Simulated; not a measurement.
# B2 (triplet): correlated methods under varied settings at distance B1–B2 = 3.501 Å

What do other methods and options give for B2 (triplet) at this geometry, and how long do they take?

Computed with an electronic-structure code, Gaussian basis. Level: the settings change from run to run.

16 further runs of the same task are left out: 8 that didn't finish, 8 set aside as unsound or not needed.

**1. What is computed**

The geometry derives from a PBE0/def2-TZVP stationary point (not a proven minimum). One bond is set to the value named and the two fragments are kept rigid.

2 atoms, charge 0, spin multiplicity 3.

Atoms are counted from 1 here; the program's logs count them from 0.

No contacts short enough for the rule that draws bonds.

As a file:

```xyz
2

B     0.00000    0.00000    0.00000
B     0.00000    0.00000    3.50100
```

**2. CCSD(T) on UHF/def2-mTZVP**

File in.yaml:

```yaml
crystal:
  periodic: [false, false, false]
  atoms:
    - {symbol: B, position_ang: [0.000000, 0.000000, 0.000000]}
    - {symbol: B, position_ang: [0.000000, 0.000000, 3.501000]}
basis:
  gaussian: {orbitals: def2-mTZVP}
magnetization: {spin_polarized: true, initial_magnetization: 2}
correlation: {method: ccsd_t, electrons: outside_noble_gas, diis_vectors: 1}
```

On the command line:

```bash
$ dft run in.yaml --threads 1 --pin off --events-out ev --progress --plain --max-ram 2393MiB
```

Standard output:

```text
Functional definition: HF
  name "HF"
  cite "Fock, Z. Phys. 61, 126 (1930) doi:10.1007/BF01340294"
  parent pbe
  exchange = exact_x
  correlation = 0
346 factors; integrals over basis functions are off by at most 7.1e-4 eV
mean field evaluation 1: about -1333.0248 eV, gradient 3.6e0 eV
mean field evaluation 2: about -1333.0261 eV, gradient 3.6e0 eV
mean field evaluation 4: about -1333.2535 eV, gradient 6.7e-1 eV
mean field evaluation 8: about -1333.2890 eV, gradient 1.0e-2 eV
mean field evaluation 16: about -1333.2890 eV, gradient 3.0e-4 eV
mean field evaluation 32: about -1335.0514 eV, gradient 3.0e-6 eV
mean field evaluation 64: about -1335.0511 eV, gradient 9.7e-2 eV
mean field evaluation 96: about -1334.7619 eV, gradient 8.1e-1 eV
mean field evaluation 128: about -1334.7612 eV, gradient 1.5e-5 eV
mean field evaluation 160: about -1335.0066 eV, gradient 2.0e-1 eV
mean field evaluation 192: about -1335.0317 eV, gradient 1.5e-1 eV
mean field evaluation 224: about -1335.0489 eV, gradient 4.9e-1 eV
mean field evaluation 256: about -1334.8307 eV, gradient 3.0e0 eV
mean field evaluation 288: about -1334.9747 eV, gradient 3.6e-4 eV
mean field evaluation 320: about -1334.9747 eV, gradient 1.4e-4 eV
mean field evaluation 352: about -1330.7537 eV, gradient 7.2e0 eV
mean field evaluation 384: about -1334.9747 eV, gradient 1.1e-3 eV
mean field evaluation 416: about -1335.0514 eV, gradient 2.6e-3 eV
mean field evaluation 448: about -1335.0233 eV, gradient 5.9e-1 eV
mean field evaluation 480: about -1334.4659 eV, gradient 3.9e0 eV
mean field evaluation 512: about -1332.8393 eV, gradient 7.7e-2 eV
mean field evaluation 544: about -1334.9747 eV, gradient 7.1e-5 eV
mean field evaluation 576: about -1332.6807 eV, gradient 2.5e-4 eV
mean field evaluation 608: about -1331.9566 eV, gradient 3.6e-4 eV
mean field evaluation 640: about -1331.2938 eV, gradient 3.0e-3 eV
mean field evaluation 672: about -1330.7178 eV, gradient 2.1e-2 eV
mean field evaluation 704: about -1333.2890 eV, gradient 2.1e-2 eV
mean field evaluation 736: about -1332.6822 eV, gradient 1.0e-1 eV
mean field evaluation 768: about -1331.9566 eV, gradient 6.5e-3 eV
mean field evaluation 800: about -1331.1763 eV, gradient 1.8e0 eV
mean field evaluation 832: about -1330.7062 eV, gradient 2.4e-1 eV
mean field evaluation 864: about -1334.9747 eV, gradient 3.8e-3 eV
mean field evaluation 896: about -1333.2885 eV, gradient 1.3e-1 eV
mean field evaluation 928: about -1332.5287 eV, gradient 1.6e-1 eV
mean field evaluation 960: about -1331.9566 eV, gradient 3.8e-4 eV
mean field evaluation 992: about -1332.5317 eV, gradient 4.8e-2 eV
mean field evaluation 1024: about -1331.2926 eV, gradient 2.8e0 eV
mean field evaluation 1056: about -1334.7532 eV, gradient 3.2e0 eV
mean field evaluation 1088: about -1335.0513 eV, gradient 1.1e-1 eV
mean field evaluation 1120: about -1329.5301 eV, gradient 9.2e0 eV
mean field evaluation 1152: about -1335.0513 eV, gradient 2.3e-2 eV
mean field evaluation 1184: about -1333.2890 eV, gradient 3.6e-6 eV
mean field -1335.05141813 eV, -49.0622346858 hartree, gradient 7.3e-9 eV, S^2 2.009971; 27 other end points of the search recorded, 0 dependent functions left out
determinant -1335.05141813 eV, -49.0622346858 hartree, with singles and doubles -1338.18945475 eV, -49.1775554048 hartree
determinant -1335.03312732 eV, -49.0615625110 hartree, with singles and doubles -1338.17238159 eV, -49.1769279774 hartree
determinant -1335.00717073 eV, -49.0606086239 hartree, with singles and doubles -1338.13171346 eV, -49.1754334513 hartree
determinant -1334.97469728 eV, -49.0594152467 hartree, with singles and doubles -1338.09561170 eV, -49.1741067362 hartree
determinant -1334.76122335 eV, -49.0515702243 hartree, with singles and doubles -1337.91085945 eV, -49.1673172163 hartree
determinant -1333.28899845 eV, -48.9974669575 hartree, with singles and doubles -1337.62950101 eV, -49.1569774843 hartree
determinant -1332.84043595 eV, -48.9809825893 hartree, with singles and doubles -1334.70054503 eV, -49.0493403374 hartree
determinant -1332.68065957 eV, -48.9751109157 hartree, with singles and doubles -1337.39549752 eV, -49.1483780147 hartree
determinant -1332.53229109 eV, -48.9696584747 hartree, with singles and doubles -1337.49780446 eV, -49.1521377251 hartree
determinant -1331.95655720 eV, -48.9485006447 hartree, with singles and doubles -1336.64570921 eV, -49.1208238023 hartree
determinant -1335.05141813 eV, -49.0622346858 hartree, with singles and doubles -1338.11935573 eV, -49.1749793132 hartree
determinant -1335.03312732 eV, -49.0615625110 hartree, with singles and doubles -1338.10431705 eV, -49.1744266518 hartree
determinant -1335.00717073 eV, -49.0606086239 hartree, with singles and doubles -1338.05840085 eV, -49.1727392626 hartree
determinant -1334.97469728 eV, -49.0594152467 hartree, with singles and doubles -1338.02347428 eV, -49.1714557347 hartree
determinant -1334.76122335 eV, -49.0515702243 hartree, with singles and doubles -1337.83849997 eV, -49.1646580545 hartree
2 core orbitals not correlated: weight in the atoms' cores, before any rotation towards them, 1.000 or more for the frozen orbitals, at most 0.000 for the correlated occupied ones
reference -1335.05141813 eV, -49.0622346858 hartree; 4, 2 occupied and 32, 34 virtual orbitals, 346 factors
second order -2.00176142 eV of doubles, -0.00000000 eV of singles
cycle   1  -3.06793777 eV  change   -1.6e-7 eV  update   2.1e-6
perturbative correction -0.05345328 eV, -0.0019643719 hartree
Total energy: -1338.17280917 eV, -49.1769436911 hartree
```

Wall time 6 s (1 thread of Arm Neoverse V1, shared host).

From the report: ⟨S²⟩ of the determinant 2.010 (pure triplet: 2.00); correlation -3.1214 eV; T1 0.016; largest double amplitude 0.08.

**3. NEVPT2(4,4)/cc-pVDZ**

File in.yaml:

```yaml
crystal:
  periodic: [false, false, false]
  atoms:
    - {symbol: B, position_ang: [0.000000, 0.000000, 0.000000]}
    - {symbol: B, position_ang: [0.000000, 0.000000, 3.501000]}
basis:
  gaussian: {orbitals: cc-pVDZ}
magnetization: {spin_polarized: false, initial_magnetization: 2}
correlation: {method: sc_nevpt2, electrons: valence, active_space: {window: {electrons: 4, orbitals: 4}}}
```

Launched as before.

Standard output:

```text
Functional definition: HF
  name "HF"
  cite "Fock, Z. Phys. 61, 126 (1930) doi:10.1007/BF01340294"
  parent pbe
  exchange = exact_x
  correlation = 0
266 factors; integrals over basis functions are off by at most 3.5e-4 eV
mean field evaluation 1: about -1332.9294 eV, gradient 2.9e0 eV
mean field evaluation 2: about -1332.9298 eV, gradient 2.9e0 eV
mean field evaluation 4: about -1333.0693 eV, gradient 3.2e-1 eV
mean field evaluation 8: about -1333.0706 eV, gradient 7.9e-4 eV
mean field evaluation 16: about -1333.0706 eV, gradient 3.7e-7 eV
mean field evaluation 32: about -1333.0706 eV, gradient 3.0e-4 eV
mean field evaluation 64: about -1333.0706 eV, gradient 1.8e-6 eV
mean field evaluation 96: about -1334.8267 eV, gradient 4.1e-6 eV
mean field evaluation 128: about -1334.5641 eV, gradient 2.5e-1 eV
mean field evaluation 160: about -1334.8267 eV, gradient 3.0e-3 eV
mean field evaluation 192: about -1334.8359 eV, gradient 2.0e-1 eV
mean field evaluation 224: about -1334.6015 eV, gradient 3.7e0 eV
mean field evaluation 256: about -1332.4876 eV, gradient 1.3e-1 eV
mean field evaluation 288: about -1334.7601 eV, gradient 1.8e-6 eV
mean field -1334.83929859 eV, -49.0544394364 hartree, gradient 5.4e-7 eV, S^2 2.000000; 22 other end points of the search recorded, 0 dependent functions left out
reference -1334.76014471 eV, -49.0515305852 hartree; 6, 4 occupied and 22, 24 virtual orbitals, 266 factors
state -1335.34330562 eV, -49.0729613533 hartree
state -1335.34330562 eV, -49.0729613533 hartree; corrected -1337.18081374 eV, -49.1404885313 hartree
state -1335.33752831 eV, -49.0727490410 hartree
state -1335.33752831 eV, -49.0727490410 hartree; corrected -1337.17536314 eV, -49.1402882255 hartree
state -1335.34330562 eV, -49.0729613533 hartree; corrected -1337.18081374 eV, -49.1404885313 hartree
2 active orbitals were swapped for others, from the solution at -1335.33724009 eV, -49.0727384492 hartree to that at -1335.34301903 eV, -49.0729508213 hartree; typed "places" are swapped only where nearly empty or full, and so, without "given_window_search", are "orbital_numbers", "shells" and a window whose orbitals a file names under [Active]
Total energy: -1337.18081374 eV, -49.1404885313 hartree
```

It took 3 s on 1 thread of Arm Neoverse V1, shared host.

From the report: 16 determinants; active occupations 1.93, 1.00, 1.00, 0.07.

**4. CCSDT(Q)/B on UHF/6-31G***

File in.yaml:

```yaml
crystal:
  periodic: [false, false, false]
  atoms:
    - {symbol: B, position_ang: [0.000000, 0.000000, 0.000000]}
    - {symbol: B, position_ang: [0.000000, 0.000000, 3.501000]}
basis:
  gaussian: {orbitals: "6-31G*"}
magnetization: {spin_polarized: true, initial_magnetization: 2}
correlation: {method: ccsdt_q_b, electrons: outside_noble_gas}
```

Same command.

Standard output:

```text
Functional definition: HF
  name "HF"
  cite "Fock, Z. Phys. 61, 126 (1930) doi:10.1007/BF01340294"
  parent pbe
  exchange = exact_x
  correlation = 0
462 factors; integrals over basis functions are off by at most 7.6e-8 eV
mean field evaluation 1: about -1332.3761 eV, gradient 3.9e0 eV
mean field evaluation 2: about -1332.3769 eV, gradient 3.8e0 eV
mean field evaluation 4: about -1332.5889 eV, gradient 6.3e-1 eV
mean field evaluation 8: about -1332.6180 eV, gradient 3.1e-3 eV
mean field evaluation 16: about -1332.6180 eV, gradient 1.7e-4 eV
mean field evaluation 32: about -1332.5879 eV, gradient 6.3e-1 eV
mean field evaluation 64: about -1334.5377 eV, gradient 1.9e-4 eV
mean field evaluation 96: about -1334.5376 eV, gradient 3.5e-2 eV
mean field evaluation 128: about -1334.6000 eV, gradient 1.4e-1 eV
mean field evaluation 160: about -1334.4996 eV, gradient 5.6e-1 eV
mean field evaluation 192: about -1334.5234 eV, gradient 3.0e0 eV
mean field evaluation 224: about -1334.6150 eV, gradient 3.9e-2 eV
mean field evaluation 256: about -1334.5377 eV, gradient 4.3e-5 eV
mean field evaluation 288: about -1332.6152 eV, gradient 4.0e-1 eV
mean field evaluation 320: about -1329.4790 eV, gradient 6.7e0 eV
mean field evaluation 352: about -1334.6156 eV, gradient 6.2e-4 eV
mean field evaluation 384: about -1334.2688 eV, gradient 3.6e0 eV
mean field evaluation 416: about -1334.5636 eV, gradient 3.4e-2 eV
mean field evaluation 448: about -1332.4470 eV, gradient 2.3e-3 eV
mean field evaluation 480: about -1332.4149 eV, gradient 9.3e-1 eV
mean field evaluation 512: about -1332.4171 eV, gradient 4.8e-2 eV
mean field evaluation 544: about -1334.3230 eV, gradient 8.1e-3 eV
mean field evaluation 576: about -1332.1207 eV, gradient 4.1e-4 eV
mean field evaluation 608: about -1331.2502 eV, gradient 1.2e-3 eV
mean field evaluation 640: about -1330.0834 eV, gradient 1.1e-1 eV
mean field evaluation 672: about -1334.3240 eV, gradient 2.1e-1 eV
mean field evaluation 704: about -1332.1207 eV, gradient 3.1e-3 eV
mean field evaluation 736: about -1331.2501 eV, gradient 2.4e-2 eV
mean field evaluation 768: about -1330.7869 eV, gradient 1.2e-1 eV
mean field evaluation 800: about -1330.0816 eV, gradient 1.7e-1 eV
mean field evaluation 832: about -1332.6169 eV, gradient 2.0e-1 eV
mean field evaluation 864: about -1332.1207 eV, gradient 1.2e-2 eV
mean field evaluation 896: about -1331.2501 eV, gradient 1.6e-2 eV
mean field evaluation 928: about -1332.1206 eV, gradient 7.7e-2 eV
mean field evaluation 960: about -1334.5938 eV, gradient 4.3e-6 eV
mean field -1334.61560124 eV, -49.0462187104 hartree, gradient 1.8e-6 eV, S^2 2.009876; 29 other end points of the search recorded, 0 dependent functions left out
determinant -1334.61560124 eV, -49.0462187104 hartree, with singles and doubles -1337.73270674 eV, -49.1607702247 hartree
determinant -1334.59382984 eV, -49.0454186265 hartree, with singles and doubles -1337.71397751 eV, -49.1600819382 hartree
determinant -1334.56390226 eV, -49.0443188081 hartree, with singles and doubles -1337.67490802 eV, -49.1586461610 hartree
determinant -1334.53765814 eV, -49.0433543547 hartree, with singles and doubles -1337.64882288 eV, -49.1576875501 hartree
determinant -1334.32296512 eV, -49.0354645315 hartree, with singles and doubles -1337.45305786 eV, -49.1504933181 hartree
determinant -1332.61796448 eV, -48.9728069138 hartree, with singles and doubles -1337.14888850 eV, -49.1393153002 hartree
determinant -1332.44704585 eV, -48.9665257701 hartree, with singles and doubles -1334.31331971 eV, -49.0351100693 hartree
determinant -1332.43166836 eV, -48.9659606575 hartree, with singles and doubles -1334.29751963 eV, -49.0345294272 hartree
determinant -1332.41773659 eV, -48.9654486744 hartree, with singles and doubles -1334.28590224 eV, -49.0341024958 hartree
determinant -1332.12069310 eV, -48.9545325277 hartree, with singles and doubles -1337.01029117 eV, -49.1342219425 hartree
determinant -1331.72610531 eV, -48.9400316939 hartree, with singles and doubles -1337.00205659 eV, -49.1339193271 hartree
determinant -1331.25021143 eV, -48.9225429163 hartree, with singles and doubles -1336.10675266 eV, -49.1010175144 hartree
determinant -1334.61560124 eV, -49.0462187104 hartree, with singles and doubles -1337.73293483 eV, -49.1607786071 hartree
determinant -1334.59382984 eV, -49.0454186265 hartree, with singles and doubles -1337.71497820 eV, -49.1601187132 hartree
determinant -1334.56390226 eV, -49.0443188081 hartree, with singles and doubles -1337.67450572 eV, -49.1586313769 hartree
determinant -1334.53765814 eV, -49.0433543547 hartree, with singles and doubles -1337.64850655 eV, -49.1576759251 hartree
determinant -1334.32296512 eV, -49.0354645315 hartree, with singles and doubles -1337.45366029 eV, -49.1505154571 hartree
2 core orbitals not correlated: weight in the atoms' cores, before any rotation towards them, 1.000 or more for the frozen orbitals, at most 0.000 for the correlated occupied ones
reference -1334.61560124 eV, -49.0462187104 hartree; 4, 2 occupied and 24, 26 virtual orbitals, 462 factors
second order -2.02181906 eV of doubles, -0.00000000 eV of singles
cycle   1  -2.64505339 eV  change   -6.2e-1 eV  update   8.4e-2
cycle   2  -3.14871260 eV  change   -5.0e-1 eV  update   4.4e-2
cycle   3  -3.17404585 eV  change   -2.5e-2 eV  update   9.1e-3
cycle   4  -3.17836622 eV  change   -4.3e-3 eV  update   4.8e-3
cycle   5  -3.17953326 eV  change   -1.2e-3 eV  update   4.0e-3
cycle   6  -3.17921906 eV  change    3.1e-4 eV  update   3.7e-3
cycle   7  -3.18063007 eV  change   -1.4e-3 eV  update   3.5e-3
cycle   8  -3.18346546 eV  change   -2.8e-3 eV  update   3.4e-3
cycle   9  -3.18527229 eV  change   -1.8e-3 eV  update   3.3e-3
cycle  10  -3.18635871 eV  change   -1.1e-3 eV  update   3.2e-3
cycle  11  -3.19032578 eV  change   -4.0e-3 eV  update   3.0e-3
cycle  12  -3.20327248 eV  change   -1.3e-2 eV  update   2.8e-3
cycle  13  -3.21721918 eV  change   -1.4e-2 eV  update   3.5e-3
cycle  14  -3.21724507 eV  change   -2.6e-5 eV  update   3.1e-3
cycle  15  -3.21781477 eV  change   -5.7e-4 eV  update   2.6e-3
cycle  16  -3.21827378 eV  change   -4.6e-4 eV  update   2.2e-3
cycle  17  -3.21835382 eV  change   -8.0e-5 eV  update   1.2e-3
cycle  18  -3.21848637 eV  change   -1.3e-4 eV  update   4.0e-4
cycle  19  -3.21869577 eV  change   -2.1e-4 eV  update   1.4e-4
cycle  20  -3.21872810 eV  change   -3.2e-5 eV  update   1.2e-4
cycle  21  -3.21870311 eV  change    2.5e-5 eV  update   1.5e-4
cycle  22  -3.21875238 eV  change   -4.9e-5 eV  update   6.2e-5
cycle  23  -3.21877588 eV  change   -2.3e-5 eV  update   5.1e-5
cycle  24  -3.21880674 eV  change   -3.1e-5 eV  update   2.9e-5
cycle  25  -3.21883349 eV  change   -2.7e-5 eV  update   1.5e-5
cycle  26  -3.21883952 eV  change   -6.0e-6 eV  update   3.6e-6
cycle  27  -3.21884075 eV  change   -1.2e-6 eV  update   1.6e-6
cycle  28  -3.21884071 eV  change    3.9e-8 eV  update   1.6e-6
cycle  29  -3.21884055 eV  change    1.6e-7 eV  update   1.0e-6
cycle  30  -3.21884069 eV  change   -1.4e-7 eV  update   1.4e-6
cycle  31  -3.21884108 eV  change   -3.9e-7 eV  update   1.5e-6
cycle  32  -3.21884098 eV  change    9.7e-8 eV  update   5.6e-7
cycle  33  -3.21884124 eV  change   -2.6e-7 eV  update   2.7e-7
cycle  34  -3.21884136 eV  change   -1.2e-7 eV  update   4.3e-7
cycle  35  -3.21884151 eV  change   -1.5e-7 eV  update   1.5e-7
perturbative correction -0.01985153 eV, -0.0007295303 hartree
Total energy: -1337.85429428 eV, -49.1652384845 hartree
```

Wall time 8 s (1 thread of Arm Neoverse V1, shared host).

From the report: ⟨S²⟩ of the determinant 2.010 (pure triplet: 2.00); correlation -3.2387 eV; T1 0.049; largest double amplitude 0.46.

(Part 1 of 2 ends here.)
